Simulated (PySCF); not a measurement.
**Thioacetone (C₃H₆S): electronic excitations at several levels of theory**

How much do the electronic excitations of Thioacetone (C₃H₆S) (`CC(C)=S`) depend on the level of theory, and what does each level cost?

Computed with PySCF 2.14.0, with density-fitted response routines of our own, on a single molecule in the gas phase. Atoms count from 0, in the outputs and in this text.

**Experimental background.**

From Loos, Lipparini, Boggio-Pasqua, Scemama, Jacquemin (2019), arXiv:1912.04173, literature columns, for the gas: excitation to 3A 2(n->pi*) 2.14 eV; excitation to 1A 2(n->pi*) 2.33 eV; excitation to 1B 2(n->4s) 5.49 eV; excitation to 1A 1(pi->pi*) 5.64 eV; excitation to 1B 2(n->4p) 6.4 eV; excitation to 1A 1(n->4p) 6.52 eV.

How close the calculation comes is told below.

### Step 1. Starting geometry

10 atoms, charge 0, multiplicity 1; geometry from: MMFF94s.

Bonds of the start (Å): C0–C1 1.51, C1–C2 1.51, C1–S3 1.68, C0–H4 1.09, C0–H5 1.09, C0–H6 1.09, C2–H7 1.09, C2–H8 1.09, C2–H9 1.09.

### Step 2. Optimising the geometry at PBE0-D3(BJ)/def2-SVP

The job: settings as JSON, then the geometry in Å.

```
{"job": {"xc": "PBE0", "basis": "def2-SVP", "d3": "d3bj", "grid": 1, "kind": "geom"}, "charge": 0, "multiplicity": 1}
C     -1.267453    -0.167216     0.261164
C     -0.050565     0.343278    -0.467522
C      1.301885    -0.066542     0.057198
S     -0.196181     1.331843    -1.813873
H     -1.230696     0.172733     1.300629
H     -1.257847    -1.261384     0.250592
H     -2.201709     0.180031    -0.188945
H      2.123703     0.349527    -0.532304
H      1.403013     0.275915     1.091560
H      1.375849    -1.158186     0.041501
```

Standard output:

```text
step   0  E = -515.61493601  max force = 0.028458
step   1  E = -515.60757374  max force = 0.030691
step   2  E = -515.61392753  max force = 0.019671
step   3  E = -515.61658555  max force = 0.008556
step   4  E = -515.61753974  max force = 0.003328
step   5  E = -515.61759015  max force = 0.001085
step   6  E = -515.61759335  max force = 0.000083
optimisation converged
```

It took 19 s on 1 thread, shared host.

Relaxation path: (the energy doesn't fall at every step)

```csv
step,energy from step 0 (eV),largest force component (eV/Å)
0,0.0000,1.4634
1,0.2003,1.5782
2,0.0274,1.0115
3,-0.0449,0.4400
4,-0.0709,0.1711
5,-0.0722,0.0558
6,-0.0723,0.0043
```

Distances of close pairs at the start and the end, largest changes first:

```csv
bond,before (Å),after (Å),change (Å)
C1–S3,1.677,1.627,-0.050
C1–C2,1.507,1.498,-0.010
C2–H8,1.094,1.104,+0.010
C2–H9,1.094,1.104,+0.010
C0–H5,1.094,1.104,+0.010
C0–C1,1.507,1.498,-0.010
C0–H4,1.094,1.104,+0.010
C2–H7,1.094,1.096,+0.003
```

The end geometry stands in the next job.

```csv
at the end point,value
point group (found at 0.08 Å tolerance),C2v
"rotational constants (GHz, main isotopes)","8.761, 4.942, 3.289"
dipole moment (D),2.79
```

### Step 3. Ultraviolet spectrum: HF/def2-SVPD

The job: settings as JSON, then the geometry in Å.

```
{"job": {"kind": "uv", "xc": "HF", "basis": "def2-SVPD", "ip": true}, "charge": 0, "multiplicity": 1}
C     -0.434970    -0.707759     0.973311
C     -0.539608     0.178846    -0.229510
C      0.765215     0.597831    -0.833350
S     -1.971748     0.655248    -0.836996
H      0.146574    -0.204706     1.765175
H      0.120069    -1.627406     0.719301
H     -1.424226    -0.975348     1.362472
H      0.614862     1.241998    -1.707570
H      1.374765     1.132438    -0.084319
H      1.349139    -0.291147    -1.128505
```

Level: TDDFT HF/def2-SVPD, vertical, gas phase, core orbitals frozen in the response.

Standard output:

```text
final grid: 77608 points
cycle   1  E = -514.3080793977  dE =  5.738e-01  |g| = 5.262e-01  |ddm| = 3.781e+00
cycle   2  E = -514.3653978631  dE = -5.732e-02  |g| = 4.064e-01  |ddm| = 1.289e+00
cycle   3  E = -514.4088412630  dE = -4.344e-02  |g| = 5.703e-02  |ddm| = 7.577e-01
cycle   4  E = -514.4106765546  dE = -1.835e-03  |g| = 1.133e-02  |ddm| = 1.975e-01
cycle   5  E = -514.4107645820  dE = -8.803e-05  |g| = 4.591e-03  |ddm| = 5.200e-02
cycle   6  E = -514.4107813980  dE = -1.682e-05  |g| = 1.948e-03  |ddm| = 2.047e-02
cycle   7  E = -514.4107848389  dE = -3.441e-06  |g| = 7.543e-04  |ddm| = 9.196e-03
cycle   8  E = -514.4107854742  dE = -6.353e-07  |g| = 2.384e-04  |ddm| = 3.314e-03
cycle   9  E = -514.4107855424  dE = -6.818e-08  |g| = 5.556e-05  |ddm| = 1.197e-03
cycle  10  E = -514.4107855452  dE = -2.783e-09  |g| = 1.168e-05  |ddm| = 2.829e-04
cycle  11  E = -514.4107855453  dE = -1.091e-10  |g| = 2.555e-06  |ddm| = 5.759e-05
converged SCF energy = -514.4107855453

Static polarisability (au): isotropic 58.189, principal 44.710 54.757 75.101

Singlet excitations
state   eV       nm        f      main configurations
  1   3.0947    400.6   0.00000   H->L 0.89, H->L+4 0.09
  2   5.8832    210.7   0.32522   H-1->L 0.91
  3   6.8895    180.0   0.10242   H->L+1 0.63, H->L+6 0.27
  4   6.9541    178.3   0.00062   H-2->L 0.84
  5   7.1527    173.3   0.00715   H->L+2 0.77, H->L+16 0.12
  6   7.8964    157.0   0.00000   H->L+4 0.86, H->L 0.08
  7   8.1013    153.0   0.03202   H->L+3 0.73, H->L+5 0.21
  8   8.2107    151.0   0.03556   H-1->L+1 0.78, H-1->L+6 0.15
  9   8.5392    145.2   0.00960   H->L+6 0.30, H->L+1 0.28, H->L+9 0.13
 10   8.6106    144.0   0.00000   H-3->L 0.71, H-6->L 0.17

Triplet excitations (Tamm-Dancoff, eV): 2.5812 2.7854 5.9883 6.4209
Vertical ionisation energy (delta-SCF) = 7.4198 eV
```

It took 4.7 s on 1 thread, shared host.

Frontier orbitals and where they lie:

```csv
orbital,eV,atoms
HOMO−3,-14.45,"C0 26 %, C2 26 %, H6 14 %"
HOMO−2,-13.56,"S3 47 %, C1 21 %, C0 9 %"
HOMO−1,-10.44,"S3 54 %, C1 31 %, C2 5 %"
HOMO,-9.11,"S3 78 %, C1 11 %, C0 4 %"
LUMO,1.64,"S3 46 %, C1 32 %, C2 6 %"
LUMO+1,2.33,"S3 25 %, C0 18 %, C2 18 %"
LUMO+2,3.06,S3 93 %
```

With each of the 10 states as a Gaussian band of 0.4 eV half-width at 1/e, the curve within the window shown has maxima at 211 nm (ε 13,000), 180 nm (ε 4,400), 151 nm (ε 2,800) L/(mol cm). Beyond the last state computed it falls off for lack of states. The curve at chosen wavelengths:

(nm, ε (L/mol/cm)): (139, 253), (153, 2738), (168, 1245), (182, 4197), (196, 4528), (210, 13154), (225, 5435), (239, 623), (253, 30), (268, 1), (282, 0), (296, 0), (310, 0), (325, 0), (339, 0), (353, 0), (367, 0), (382, 0), (396, 0), (410, 0), (425, 0), (439, 0), (453, 0), (467, 0), (482, 0), (496, 0)

Further results of this job:

```csv
property,computed
dipole moment (D),3.36
polarisability (Å³),8.62
HOMO–LUMO gap (eV),10.75
−ε(HOMO) (eV),9.11
```

Measured excitation energies, for comparison:

```csv
state,eV,kind
3A_2(n->pi*),2.14,0-0 transition
1A_2(n->pi*),2.33,0-0 transition
1B_2(n->4s),5.49,0-0 transition
1A_1(pi->pi*),5.64,0-0 transition
1B_2(n->4p),6.40,0-0 transition
1A_1(n->4p),6.52,0-0 transition
```

Sources: gas; Loos, Lipparini, Boggio-Pasqua, Scemama, Jacquemin (2019), arXiv:1912.04173, literature columns.

### Step 4. Excited states and response: LDA/def2-SVPD

Settings changed since step 3:

```diff
@@ -1,2 +1,2 @@
-{"job": {"kind": "uv", "xc": "HF", "basis": "def2-SVPD", "ip": true}, "charge": 0, "multiplicity": 1}
+{"job": {"kind": "uv", "xc": "LDA", "basis": "def2-SVPD", "ip": true}, "charge": 0, "multiplicity": 1}
 C     -0.434970    -0.707759     0.973311
```

Level: TDDFT LDA/def2-SVPD, vertical, gas phase, core orbitals frozen in the response.

Standard output:

```text
coarse grid: 8608 points
cycle   1  E = -513.2938026544  dE =  1.557e-01  |g| = 4.517e-01  |ddm| = 4.337e+00
cycle   2  E = -513.2315177096  dE =  6.228e-02  |g| = 6.524e-01  |ddm| = 1.654e+00
cycle   3  E = -513.3476473423  dE = -1.161e-01  |g| = 1.377e-01  |ddm| = 8.314e-01
cycle   4  E = -513.3520855460  dE = -4.438e-03  |g| = 6.213e-02  |ddm| = 2.261e-01
cycle   5  E = -513.3532697248  dE = -1.184e-03  |g| = 7.787e-03  |ddm| = 9.157e-02
cycle   6  E = -513.3532863784  dE = -1.665e-05  |g| = 2.227e-03  |ddm| = 1.720e-02
cycle   7  E = -513.3532879490  dE = -1.571e-06  |g| = 3.162e-04  |ddm| = 4.813e-03
final grid: 77608 points
cycle   8  E = -513.4268251502  dE = -2.861e-05  |g| = 2.865e-03  |ddm| = 7.700e-02
cycle   9  E = -513.4268218759  dE =  3.274e-06  |g| = 4.544e-03  |ddm| = 8.452e-03
cycle  10  E = -513.4268265967  dE = -4.721e-06  |g| = 1.430e-03  |ddm| = 5.875e-03
cycle  11  E = -513.4268272780  dE = -6.813e-07  |g| = 1.480e-04  |ddm| = 1.853e-03
cycle  12  E = -513.4268272817  dE = -3.647e-09  |g| = 7.342e-05  |ddm| = 3.484e-04
cycle  13  E = -513.4268272836  dE = -1.976e-09  |g| = 1.811e-05  |ddm| = 1.484e-04
cycle  14  E = -513.4268272837  dE = -9.368e-11  |g| = 3.138e-06  |ddm| = 3.865e-05
converged SCF energy = -513.4268272837

Static polarisability (au): isotropic 63.627, principal 47.167 63.608 80.106

Singlet excitations
state   eV       nm        f      main configurations
  1   2.3898    518.8   0.00000   H->L 1.00
  2   4.9225    251.9   0.03946   H->L+1 1.00
  3   5.6761    218.4   0.20975   H-1->L 0.82, H->L+3 0.13
  4   6.0786    204.0   0.00000   H-2->L 0.98
  5   6.1687    201.0   0.00000   H-3->L 1.00
  6   6.3320    195.8   0.01120   H->L+2 0.88
  7   6.3966    193.8   0.10015   H->L+3 0.86, H-1->L 0.11
  8   6.5503    189.3   0.04414   H->L+4 0.90
  9   6.6136    187.5   0.00000   H->L+5 1.00
 10   6.7659    183.2   0.02903   H->L+6 0.93

Triplet excitations (Tamm-Dancoff, eV): 1.9914 3.5969 4.8653 5.5087
Vertical ionisation energy (delta-SCF) = 8.6868 eV
Vertical electron affinity (delta-SCF) = 0.1334 eV
```

Run time: 25 s. Hardware: 1 thread, shared host.

Key values: HOMO -5.21 eV, LUMO -3.05 eV; lowest singlet 2.39 eV.

### Step 5. TDDFT and polarisability: PBE/def2-SVPD

Settings changed since step 4:

```diff
@@ -1,2 +1,2 @@
-{"job": {"kind": "uv", "xc": "LDA", "basis": "def2-SVPD", "ip": true}, "charge": 0, "multiplicity": 1}
+{"job": {"kind": "uv", "xc": "PBE", "basis": "def2-SVPD", "ip": true}, "charge": 0, "multiplicity": 1}
 C     -0.434970    -0.707759     0.973311
```

With the program's defaults for keys left out, this is: TDDFT PBE/def2-SVPD, vertical, gas phase, core orbitals frozen in the response.

Standard output:

```text
coarse grid: 8608 points
cycle   1  E = -515.4485050264  dE =  1.570e-01  |g| = 4.223e-01  |ddm| = 4.544e+00
cycle   2  E = -515.3965159462  dE =  5.199e-02  |g| = 6.028e-01  |ddm| = 1.697e+00
cycle   3  E = -515.4949648675  dE = -9.845e-02  |g| = 1.439e-01  |ddm| = 8.105e-01
cycle   4  E = -515.5004474321  dE = -5.483e-03  |g| = 5.099e-02  |ddm| = 2.323e-01
cycle   5  E = -515.5012383169  dE = -7.909e-04  |g| = 6.660e-03  |ddm| = 7.654e-02
cycle   6  E = -515.5012494334  dE = -1.112e-05  |g| = 2.141e-03  |ddm| = 1.563e-02
cycle   7  E = -515.5012509741  dE = -1.541e-06  |g| = 2.747e-04  |ddm| = 4.774e-03
final grid: 77608 points
cycle   8  E = -515.5719167518  dE =  1.203e-05  |g| = 1.499e-02  |ddm| = 8.835e-02
cycle   9  E = -515.5714293454  dE =  4.874e-04  |g| = 4.255e-02  |ddm| = 6.520e-02
cycle  10  E = -515.5719679587  dE = -5.386e-04  |g| = 6.099e-03  |ddm| = 5.550e-02
cycle  11  E = -515.5719787063  dE = -1.075e-05  |g| = 6.152e-04  |ddm| = 6.891e-03
cycle  12  E = -515.5719788600  dE = -1.536e-07  |g| = 1.006e-04  |ddm| = 1.323e-03
cycle  13  E = -515.5719788629  dE = -2.940e-09  |g| = 2.586e-05  |ddm| = 2.412e-04
cycle  14  E = -515.5719788631  dE = -2.191e-10  |g| = 5.780e-06  |ddm| = 6.152e-05
converged SCF energy = -515.5719788631

Static polarisability (au): isotropic 62.962, principal 46.652 62.756 79.477

Singlet excitations
state   eV       nm        f      main configurations
  1   2.4188    512.6   0.00000   H->L 1.00
  2   4.9062    252.7   0.03989   H->L+1 1.00
  3   5.6611    219.0   0.19405   H-1->L 0.79, H->L+2 0.15
  4   6.1135    202.8   0.00000   H-2->L 0.98
  5   6.2380    198.8   0.01551   H->L+3 0.93
  6   6.2592    198.1   0.00000   H-3->L 1.00
  7   6.3169    196.3   0.11197   H->L+2 0.83, H-1->L 0.13
  8   6.5286    189.9   0.04307   H->L+4 0.93
  9   6.5336    189.8   0.00010   H->L+5 0.99
 10   6.7732    183.1   0.10328   H->L+6 0.98

Triplet excitations (Tamm-Dancoff, eV): 1.9567 3.3939 4.8330 5.4273
Vertical ionisation energy (delta-SCF) = 8.4836 eV
Vertical electron affinity (delta-SCF) = 0.0706 eV
```

Wall time 36 s (1 thread, shared host).

This run: HOMO -5.13 eV, LUMO -2.91 eV; lowest singlet 2.42 eV.

### Step 6. TDDFT and polarisability: B3LYP/def2-SVPD

Settings changed since step 5:

```diff
@@ -1,2 +1,2 @@
-{"job": {"kind": "uv", "xc": "PBE", "basis": "def2-SVPD", "ip": true}, "charge": 0, "multiplicity": 1}
+{"job": {"kind": "uv", "xc": "B3LYP", "basis": "def2-SVPD", "ip": true}, "charge": 0, "multiplicity": 1}
 C     -0.434970    -0.707759     0.973311
```

With the program's defaults for keys left out, this is: TDDFT B3LYP/def2-SVPD, vertical, gas phase, core orbitals frozen in the response.

Standard output:

```text
coarse grid: 8608 points
cycle   1  E = -515.8292262438  dE =  2.204e-01  |g| = 3.611e-01  |ddm| = 4.353e+00
cycle   2  E = -515.7857496713  dE =  4.348e-02  |g| = 5.456e-01  |ddm| = 1.397e+00
cycle   3  E = -515.8627168143  dE = -7.697e-02  |g| = 1.564e-01  |ddm| = 7.571e-01
cycle   4  E = -515.8695143636  dE = -6.798e-03  |g| = 2.599e-02  |ddm| = 2.171e-01
cycle   5  E = -515.8697127427  dE = -1.984e-04  |g| = 4.611e-03  |ddm| = 4.572e-02
cycle   6  E = -515.8697193585  dE = -6.616e-06  |g| = 1.084e-03  |ddm| = 1.061e-02
final grid: 77608 points
cycle   7  E = -515.9287522153  dE = -1.952e-05  |g| = 4.968e-03  |ddm| = 6.526e-02
cycle   8  E = -515.9287397504  dE =  1.246e-05  |g| = 8.155e-03  |ddm| = 1.631e-02
cycle   9  E = -515.9287577349  dE = -1.798e-05  |g| = 1.928e-03  |ddm| = 1.099e-02
cycle  10  E = -515.9287587804  dE = -1.046e-06  |g| = 9.056e-05  |ddm| = 2.306e-03
cycle  11  E = -515.9287587827  dE = -2.278e-09  |g| = 4.087e-05  |ddm| = 2.994e-04
cycle  12  E = -515.9287587833  dE = -5.956e-10  |g| = 1.104e-05  |ddm| = 9.934e-05
converged SCF energy = -515.9287587833

Static polarisability (au): isotropic 61.405, principal 46.041 60.263 77.912

Singlet excitations
state   eV       nm        f      main configurations
  1   2.5286    490.3   0.00000   H->L 1.00
  2   5.4175    228.9   0.05058   H->L+1 0.99
  3   5.7614    215.2   0.25275   H-1->L 0.90
  4   6.3755    194.5   0.00012   H-2->L 0.98
  5   6.4466    192.3   0.01558   H->L+3 0.99
  6   6.7995    182.3   0.03896   H->L+2 0.92
  7   6.8650    180.6   0.00000   H-3->L 0.98
  8   6.9016    179.6   0.03356   H->L+4 0.97
  9   6.9157    179.3   0.00000   H->L+5 0.97
 10   7.2015    172.2   0.14001   H->L+6 0.98

Triplet excitations (Tamm-Dancoff, eV): 2.0791 3.3174 5.3367 5.6462
Vertical ionisation energy (delta-SCF) = 8.5685 eV
Vertical electron affinity (delta-SCF) = 0.1201 eV
```

Wall time 29 s (1 thread, shared host).

In short: HOMO -6.11 eV, LUMO -2.19 eV; lowest singlet 2.53 eV.

### Step 7. Ultraviolet spectrum: PBE0/def2-SVPD

Settings changed since step 6:

```diff
@@ -1,2 +1,2 @@
-{"job": {"kind": "uv", "xc": "B3LYP", "basis": "def2-SVPD", "ip": true}, "charge": 0, "multiplicity": 1}
+{"job": {"kind": "uv", "xc": "PBE0", "basis": "def2-SVPD", "ip": true}, "charge": 0, "multiplicity": 1}
 C     -0.434970    -0.707759     0.973311
```

Level: TDDFT PBE0/def2-SVPD, vertical, gas phase, core orbitals frozen in the response.

Standard output:

```text
coarse grid: 8608 points
cycle   1  E = -515.5331538796  dE =  2.370e-01  |g| = 3.384e-01  |ddm| = 4.245e+00
cycle   2  E = -515.4926276894  dE =  4.053e-02  |g| = 5.259e-01  |ddm| = 1.313e+00
cycle   3  E = -515.5652174007  dE = -7.259e-02  |g| = 1.273e-01  |ddm| = 7.384e-01
cycle   4  E = -515.5696384220  dE = -4.421e-03  |g| = 2.293e-02  |ddm| = 1.876e-01
cycle   5  E = -515.5697902395  dE = -1.518e-04  |g| = 3.880e-03  |ddm| = 4.432e-02
cycle   6  E = -515.5697949765  dE = -4.737e-06  |g| = 9.256e-04  |ddm| = 9.106e-03
final grid: 77608 points
cycle   7  E = -515.6228282748  dE = -5.255e-06  |g| = 9.757e-03  |ddm| = 6.379e-02
cycle   8  E = -515.6227550652  dE =  7.321e-05  |g| = 1.849e-02  |ddm| = 3.452e-02
cycle   9  E = -515.6228538354  dE = -9.877e-05  |g| = 2.116e-03  |ddm| = 2.456e-02
cycle  10  E = -515.6228549941  dE = -1.159e-06  |g| = 1.397e-04  |ddm| = 2.668e-03
cycle  11  E = -515.6228550004  dE = -6.385e-09  |g| = 2.885e-05  |ddm| = 3.792e-04
cycle  12  E = -515.6228550007  dE = -2.885e-10  |g| = 7.557e-06  |ddm| = 7.664e-05
converged SCF energy = -515.6228550007

Static polarisability (au): isotropic 60.671, principal 45.564 59.420 77.030

Singlet excitations
state   eV       nm        f      main configurations
  1   2.5689    482.6   0.00000   H->L 1.00
  2   5.7157    216.9   0.05622   H->L+1 0.98
  3   5.8442    212.1   0.26966   H-1->L 0.92
  4   6.4313    192.8   0.00016   H-2->L 0.98
  5   6.6571    186.2   0.01323   H->L+3 0.98
  6   6.9632    178.1   0.00000   H-3->L 0.99
  7   7.0955    174.7   0.01183   H->L+2 0.91
  8   7.1597    173.2   0.03697   H->L+5 0.95
  9   7.1610    173.1   0.00009   H->L+4 0.97
 10   7.4844    165.7   0.16527   H->L+6 0.95

Triplet excitations (Tamm-Dancoff, eV): 2.0805 3.2494 5.5990 5.6210
Vertical ionisation energy (delta-SCF) = 8.5261 eV
Vertical electron affinity (delta-SCF) = 0.1252 eV
```

Run time: 28 s. Hardware: 1 thread, shared host.

Key values: HOMO -6.34 eV, LUMO -1.99 eV; lowest singlet 2.57 eV.

### Step 8. Ultraviolet spectrum: BHandHLYP/def2-SVPD

Settings changed since step 7:

```diff
@@ -1,2 +1,2 @@
-{"job": {"kind": "uv", "xc": "PBE0", "basis": "def2-SVPD", "ip": true}, "charge": 0, "multiplicity": 1}
+{"job": {"kind": "uv", "xc": "BHandHLYP", "basis": "def2-SVPD", "ip": true}, "charge": 0, "multiplicity": 1}
 C     -0.434970    -0.707759     0.973311
```

Method: TDDFT BHandHLYP/def2-SVPD, vertical, gas phase, core orbitals frozen in the response.

Standard output:

```text
coarse grid: 8608 points
cycle   1  E = -515.7386372086  dE =  3.411e-01  |g| = 3.688e-01  |ddm| = 4.028e+00
cycle   2  E = -515.7171665741  dE =  2.147e-02  |g| = 5.055e-01  |ddm| = 1.208e+00
cycle   3  E = -515.7853827358  dE = -6.822e-02  |g| = 5.699e-02  |ddm| = 7.145e-01
cycle   4  E = -515.7862287068  dE = -8.460e-04  |g| = 2.442e-02  |ddm| = 1.188e-01
cycle   5  E = -515.7864070636  dE = -1.784e-04  |g| = 2.331e-03  |ddm| = 5.694e-02
cycle   6  E = -515.7864095672  dE = -2.504e-06  |g| = 1.347e-03  |ddm| = 8.486e-03
final grid: 77608 points
cycle   7  E = -515.8246100539  dE = -1.010e-05  |g| = 2.930e-03  |ddm| = 3.988e-02
cycle   8  E = -515.8246088405  dE =  1.213e-06  |g| = 3.646e-03  |ddm| = 9.622e-03
cycle   9  E = -515.8246124836  dE = -3.643e-06  |g| = 4.805e-04  |ddm| = 4.882e-03
cycle  10  E = -515.8246125468  dE = -6.324e-08  |g| = 1.260e-04  |ddm| = 7.258e-04
cycle  11  E = -515.8246125520  dE = -5.181e-09  |g| = 2.799e-05  |ddm| = 2.809e-04
cycle  12  E = -515.8246125524  dE = -3.376e-10  |g| = 9.683e-06  |ddm| = 7.574e-05
converged SCF energy = -515.8246125524

Static polarisability (au): isotropic 59.475, principal 45.093 57.324 76.008

Singlet excitations
state   eV       nm        f      main configurations
  1   2.7239    455.2   0.00000   H->L 0.99
  2   5.8610    211.5   0.29160   H-1->L 0.94
  3   6.1402    201.9   0.07020   H->L+1 0.91
  4   6.6582    186.2   0.00042   H-2->L 0.95
  5   6.8102    182.1   0.01181   H->L+2 0.91
  6   7.4204    167.1   0.00000   H->L+4 0.94
  7   7.4928    165.5   0.00040   H->L+3 0.77, H->L+6 0.19
  8   7.5530    164.2   0.02309   H->L+5 0.73, H->L+1 0.08
  9   7.6261    162.6   0.00000   H-3->L 0.92
 10   7.7085    160.8   0.00825   H-1->L+1 0.95

Triplet excitations (Tamm-Dancoff, eV): 2.2556 3.1558 5.8397 5.9993
Vertical ionisation energy (delta-SCF) = 8.4198 eV
```

Run time: 20 s. Hardware: 1 thread, shared host.

Key values: HOMO -7.42 eV, LUMO -0.92 eV; lowest singlet 2.72 eV.

### Step 9. TDDFT and polarisability: CAM-B3LYP/def2-SVPD

Settings changed since step 8:

```diff
@@ -1,2 +1,2 @@
-{"job": {"kind": "uv", "xc": "BHandHLYP", "basis": "def2-SVPD", "ip": true}, "charge": 0, "multiplicity": 1}
+{"job": {"kind": "uv", "xc": "CAM-B3LYP", "basis": "def2-SVPD", "ip": true}, "charge": 0, "multiplicity": 1}
 C     -0.434970    -0.707759     0.973311
```

Method: TDDFT CAM-B3LYP/def2-SVPD, vertical, gas phase, core orbitals frozen in the response.

Standard output:

```text
coarse grid: 8608 points
cycle   1  E = -515.7306855153  dE =  3.267e-01  |g| = 3.815e-01  |ddm| = 4.107e+00
cycle   2  E = -515.6989545710  dE =  3.173e-02  |g| = 5.633e-01  |ddm| = 1.245e+00
cycle   3  E = -515.7804414529  dE = -8.149e-02  |g| = 5.730e-02  |ddm| = 7.274e-01
cycle   4  E = -515.7812659866  dE = -8.245e-04  |g| = 2.502e-02  |ddm| = 1.195e-01
cycle   5  E = -515.7814566057  dE = -1.906e-04  |g| = 3.756e-03  |ddm| = 5.853e-02
cycle   6  E = -515.7814629144  dE = -6.309e-06  |g| = 2.034e-03  |ddm| = 1.295e-02
final grid: 77608 points
cycle   7  E = -515.8418270563  dE = -1.692e-05  |g| = 4.060e-03  |ddm| = 3.923e-02
cycle   8  E = -515.8418241269  dE =  2.929e-06  |g| = 5.319e-03  |ddm| = 1.248e-02
cycle   9  E = -515.8418316800  dE = -7.553e-06  |g| = 6.322e-04  |ddm| = 6.657e-03
cycle  10  E = -515.8418317862  dE = -1.062e-07  |g| = 1.741e-04  |ddm| = 9.379e-04
cycle  11  E = -515.8418317968  dE = -1.062e-08  |g| = 3.626e-05  |ddm| = 4.256e-04
cycle  12  E = -515.8418317974  dE = -6.506e-10  |g| = 9.581e-06  |ddm| = 1.251e-04
converged SCF energy = -515.8418317974

Static polarisability (au): isotropic 60.382, principal 45.647 58.626 76.872

Singlet excitations
state   eV       nm        f      main configurations
  1   2.5681    482.8   0.00000   H->L 0.99
  2   5.8081    213.5   0.28417   H-1->L 0.94
  3   5.9790    207.4   0.06983   H->L+1 0.89, H->L+5 0.10
  4   6.5051    190.6   0.00036   H-2->L 0.97
  5   6.6274    187.1   0.01220   H->L+2 0.92
  6   7.2405    171.2   0.00000   H->L+4 0.93
  7   7.2557    170.9   0.00000   H-3->L 0.94
  8   7.3368    169.0   0.00210   H->L+3 0.74, H->L+6 0.22
  9   7.4499    166.4   0.02248   H->L+5 0.72, H->L+1 0.09
 10   7.6303    162.5   0.00652   H-1->L+1 0.94

Triplet excitations (Tamm-Dancoff, eV): 2.1147 3.2166 5.7353 5.8412
Vertical ionisation energy (delta-SCF) = 8.5870 eV
Vertical electron affinity (delta-SCF) = 0.1439 eV
```

It took 33 s on 1 thread, shared host.

In short: HOMO -7.68 eV, LUMO -0.85 eV; lowest singlet 2.57 eV.

(Part 1 of 2 ends here.)
